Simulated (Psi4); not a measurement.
# BLYP/def2-SVP run of C5H6 (2-methyl-1-buten-3-yne)

Aim: the vertical ionisation energy of C5H6 (2-methyl-1-buten-3-yne) at BLYP/def2-SVP, from 2 runs. 

The calculation is run with Psi4 1.11.

2 further runs of the same task are left out: 2 set aside as unsound or not needed.

**What was measured.**

NIST CCCBDB quotes, for the gas: dipole moment 0.51 D.

The runs below are set against these values where they give the same quantity.

### 1 Starting point

C5H6: 11 atoms, total charge 0, spin state singlet. As SMILES, `C#CC(=C)C`. The shape is that of a PBE0-D4/def2-TZVP optimisation.

Bond lengths: C1–C2 1.203 Å, C2–C3 1.426 Å, C3–C4 1.335 Å, C3–C5 1.500 Å, C1–H6 1.064 Å, C4–H7 1.084 Å, C4–H8 1.082 Å, C5–H9 1.093 Å, C5–H10 1.093 Å, C5–H11 1.090 Å. Some angles: C1–C2–C3 177.6°, C2–C3–C4 120.8°, C2–C3–C5 116.1°, C4–C3–C5 123.1°, C2–C1–H6 179.2°, C3–C4–H7 120.7°, C3–C4–H8 121.4°, C3–C5–H9 110.6°, C3–C5–H10 110.6°, C3–C5–H11 110.8°.

### 2 Energy and gradient at BLYP/def2-SVP

Contents of job.in:

```
memory 1600 MB

molecule {
  0 1
  C     -1.345100     1.765600     1.023600
  C     -0.786700     0.836000     0.502900
  C     -0.073000    -0.237900    -0.105500
  C     -0.718400    -1.309500    -0.570900
  C      1.416500    -0.080200    -0.182900
  H     -1.852900     2.580700     1.482100
  H     -0.174900    -2.125300    -1.033200
  H     -1.795300    -1.393800    -0.500600
  H      1.842600     0.040200     0.816500
  H      1.678700     0.815000    -0.752400
  H      1.874100    -0.947800    -0.659100
  symmetry c1
  no_reorient
  no_com
}

set reference rks
set puream true
set e_convergence 1e-09
set d_convergence 1e-08
set scf_type pk
set dft_radial_points 99
set dft_spherical_points 590

e, wfn = gradient('blyp/def2-SVP', return_wfn=True)
oeprop(wfn, 'DIPOLE', 'MAYER_INDICES', 'QUADRUPOLE', title='BLYP')
print_variables()
```

Command:

```console
$ psi4 -i job.in -o job.out -n 1
```

job.out, cut to the lines that bear on the results:

```text
[...]
  Running in c1 symmetry.
[...]
  Nuclear repulsion =  143.477209785200586
[...]
  Multiplicity = 1
[...]
  Nalpha       = 18
  Nbeta        = 18
[...]
    Number of basis functions: 100
[...]
   @RKS iter   1:  -193.24616162755427   -8.89265e-02   9.56595e-03 ADIIS/DIIS
[...]
   @RKS iter  13:  -193.81129427349032   -1.16529e-12   3.25493e-09 DIIS
[...]
    Orbital Energies [Eh]
    ---------------------
    Doubly Occupied:
       1A     -9.948554     2A     -9.926445     3A     -9.922761
       4A     -9.920696     5A     -9.917977     6A     -0.733162
       7A     -0.649019     8A     -0.614775     9A     -0.534343
      10A     -0.457270    11A     -0.424417    12A     -0.389979
      13A     -0.373449    14A     -0.338620    15A     -0.322107
      16A     -0.276942    17A     -0.236517    18A     -0.206870
[...]
  @RKS Final Energy:  -193.81129427349032
   => Energetics <=
    Nuclear Repulsion Energy =            143.4772097852005857
    One-Electron Energy =                -543.2019021344736984
    Two-Electron Energy =                 235.0799649009241818
    DFT Exchange-Correlation Energy =     -29.1665668251413628
    Empirical Dispersion Energy =           0.0000000000000000
    VV10 Nonlocal Energy =                  0.0000000000000000
    Total Energy =                       -193.8112942734903186
[...]
  -Total Gradient:
     Atom            X                  Y                   Z
    ------   -----------------  -----------------  -----------------
       1        0.016097228404    -0.026862624620    -0.015039426441
       2       -0.015369000393     0.025581942992     0.014329209617
       3       -0.004472076125    -0.012504717599    -0.005751081867
       4        0.007242482781     0.013186794059     0.005799782458
       5       -0.000777620600     0.001172303618     0.000531681409
       6        0.005490749634    -0.008849678556    -0.004973107226
       7       -0.005090242931     0.009023825451     0.005014576127
       8        0.011316016922     0.001522923958    -0.000427964268
       9       -0.005107834659    -0.001446554776    -0.009578777749
      10       -0.003591669050    -0.008951043673     0.005463943073
      11       -0.005739435756     0.008129357452     0.004632559150
[...]
 Multipole Moments:
 ------------------------------------------------------------------------------------
     Multipole            Electronic (a.u.)      Nuclear  (a.u.)        Total (a.u.)
 ------------------------------------------------------------------------------------
 L = 1.  Multiply by 2.5417464519 to convert [e a0] to [Debye]
 Dipole X            :         14.2977271          -14.1122857            0.1854414
 Dipole Y            :         -9.1364760            9.0952518           -0.0412242
 Dipole Z            :         -6.3829604            6.3428657           -0.0400946
 Magnitude           :                                                    0.1941533
 L = 2.  Multiply by 1.3450342976 to convert [e a0^2] to [Debye ang]
 Quadrupole XX       :       -186.4417563          164.8008352          -21.6409211
 Quadrupole XY       :         53.8910435          -54.8884207           -0.9973773
[...]
```

Run time: 31 s. Hardware: 1 thread of Intel Xeon Platinum 8488C (Sapphire Rapids), shared host; peak memory 0.78 GiB.

### 3 The doublet cation at the same level

Contents of job.in:

```
memory 1600 mb

molecule system {
  1 2
  C     -1.345100     1.765600     1.023600
  C     -0.786700     0.836000     0.502900
  C     -0.073000    -0.237900    -0.105500
  C     -0.718400    -1.309500    -0.570900
  C      1.416500    -0.080200    -0.182900
  H     -1.852900     2.580700     1.482100
  H     -0.174900    -2.125300    -1.033200
  H     -1.795300    -1.393800    -0.500600
  H      1.842600     0.040200     0.816500
  H      1.678700     0.815000    -0.752400
  H      1.874100    -0.947800    -0.659100
  symmetry c1
  no_reorient
  no_com
}

set {
  basis                def2-SVP
  reference            uks
  puream               true
  e_convergence        1e-09
  d_convergence        1e-08
  scf_type             pk
  dft_radial_points    99
  dft_spherical_points 590
  maxiter              200
}

energy_value, wavefunction = gradient('blyp', return_wfn=True)
oeprop(wavefunction, 'DIPOLE', 'MULLIKEN_CHARGES', 'MAYER_INDICES')
```

Command:

```console
$ psi4 -n 1 job.in job.out
```

job.out, cut to the lines that bear on the results:

```text
[...]
  Running in c1 symmetry.
[...]
  Nuclear repulsion =  143.477209785200586
[...]
  Multiplicity = 2
[...]
  Nalpha       = 18
  Nbeta        = 17
[...]
    Number of basis functions: 100
[...]
   @UKS iter   1:  -193.12612678486266    3.11083e-02   7.84183e-03 ADIIS/DIIS
[...]
   @UKS iter  16:  -193.48979188082859   -1.70530e-12   6.93442e-09 DIIS
[...]
   @S^2 Observed:                7.552067625E-01
[...]
  @UKS Final Energy:  -193.48979188082859
   => Energetics <=
    Nuclear Repulsion Energy =            143.4772097852005857
    One-Electron Energy =                -534.6949707441133341
    Two-Electron Energy =                 226.5955458543726309
    DFT Exchange-Correlation Energy =     -28.8675767762884412
    Empirical Dispersion Energy =           0.0000000000000000
    VV10 Nonlocal Energy =                  0.0000000000000000
    Total Energy =                       -193.4897918808285908
[...]
  -Total Gradient:
     Atom            X                  Y                   Z
    ------   -----------------  -----------------  -----------------
       1        0.027075117490    -0.043327029450    -0.024376901298
       2       -0.034347673234     0.065655669262     0.036232818788
       3       -0.036827766336    -0.073151471087    -0.032503029710
       4        0.034431213765     0.049453579293     0.020999514437
       5        0.007083775505     0.010299543744     0.004164484926
       6        0.008285099047    -0.013735850681    -0.007695592717
       7       -0.005677553285     0.009837236680     0.005479353775
       8        0.013255448878     0.002298761400    -0.000244922390
       9       -0.004868064216    -0.003392587174    -0.011265206493
      10       -0.003231996345    -0.011453376566     0.004927104856
      11       -0.005179099689     0.007517853359     0.004283682292
[...]
```

Run time: 50 s. Hardware: 1 thread of Intel Xeon Platinum 8488C (Sapphire Rapids), shared host; peak memory 0.78 GiB.

### 4 Results

At BLYP/def2-SVP:

```
                                          quantity          value
                        singlet C5H6: total energy  -193.81129 Eh
                       singlet C5H6: dipole moment         0.49 D
                         singlet C5H6: HOMO energy       -5.63 eV
                         singlet C5H6: LUMO energy       -1.30 eV
                       singlet C5H6: HOMO–LUMO gap        4.33 eV
            singlet C5H6: largest force on an atom     1.786 eV/Å
                      doublet cation: total energy  -193.48979 Eh
doublet cation: HOMO energy (highest over α and β)      -12.79 eV
 doublet cation: LUMO energy (lowest over α and β)      -11.85 eV
                              doublet cation: ⟨S²⟩          0.755
          doublet cation: largest force on an atom     4.531 eV/Å
vertical ionisation energy (to the doublet cation)       8.749 eV
```

**Reading.** Removing an electron at fixed nuclei costs 8.75 eV (844 kJ/mol). The largest force (singlet C5H6) is 1.79 eV/Å: the shape isn't a stationary point for this species at this level. The negative HOMO energy of the first species, 5.63 eV, lies 3.12 eV below that difference. At BLYP/def2-SVP: Experiment gives 0.51 D for the dipole moment (NIST CCCBDB), so the computed value is 0.02 D (3 %) too low. Mulliken charges (doublet cation) run from -0.18 on C1 to +0.48 on C2.
